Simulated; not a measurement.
Elastic constant C11 (GPa) along a series of related solids, from PBEsol (PAW).

```csv
solid,PBEsol,measured
bcc Li,15.3,14.7‡ (13.4–14.7)
bcc Na,8.99,8.2‡†
bcc K,4.11,–
bcc Rb,3.26,3.41‡†
bcc Cs,2.32,2.6‡†
```

PBEsol less measured, from the printed values: bcc Li‡ +4.1 %, bcc Na‡ +9.6 %, bcc Rb‡ -4.4 %, bcc Cs‡ -10.8 %.

A member of the series is missing where a level wasn't run or failed, where a doubt is noted on the run or the magnetic state, for phases of high temperature or layered ones, and where values are held back for tests.

Spin–orbit coupling is left out, also for the solids with elements from indium on (bcc Cs); its size isn't shown.

Each level is taken at its own relaxed cell. The program's density-functional and Hartree–Fock values are scalar-relativistic unless marked +SOC, with PAW data made under PBE.

Measured values are for low temperature or corrected to a static lattice; ‡ marks uncorrected values at room or unstated temperature. References as tabulated in arXiv:1601.06701.

† marks references with one source in our tables, § those from which a value of another source on file, of any temperature and not printed here, differs by over 15 %; either can be at fault.

Brackets give the range of the sources taken for a reference, where it is wide; it can hold other temperatures.
